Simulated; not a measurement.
We consider rutile SnO2, described by dielectric-dependent PBE hybrid (plane waves, PAW).

Numerical settings: plane-wave cutoff 460 eV, 6×6×8 k mesh (along the axes of the cell as run), Fermi–Dirac smearing 0.01 eV, exact-exchange fraction 0.224 as found, scalar-relativistic PAW data made under PBE.

Cell (measured lattice):

SnO2 is taken in the tetragonal space group P4₂/mnm (No. 136), the rutile structure, Pearson symbol tP6. Cell: a = b = 4.7374 Å, c = 3.1864 Å, α = β = γ = 90.00°. Sn on 2a is surrounded by 6 O at 2.049–2.057 Å (octahedral). O on 4f is surrounded by 3 Sn at 2.049–2.057 Å (trigonal planar). (Neighbours: up to the widest gap in distance over summed covalent radii, below 1.35, at either atom; cation-cation and far metal-metal contacts left out.)

Question: Predict the band gap.

Answer: 
* **band gap**: 3.46 eV (on the SCF k mesh)

Measured, for comparison: band gap 3.81 eV (zero-point renormalisation of 215 meV (computed, non-adiabatic AHC, without the lattice-expansion part) added back here to the 1.8 K gap of; inputs from Miglio et al. (2020), arXiv:2011.12765).

Note: cell and atoms aren't relaxed at this level (pressure 2.5 GPa).

Spin–orbit coupling is not included.

The computed numbers hold no vibrational or temperature effects.
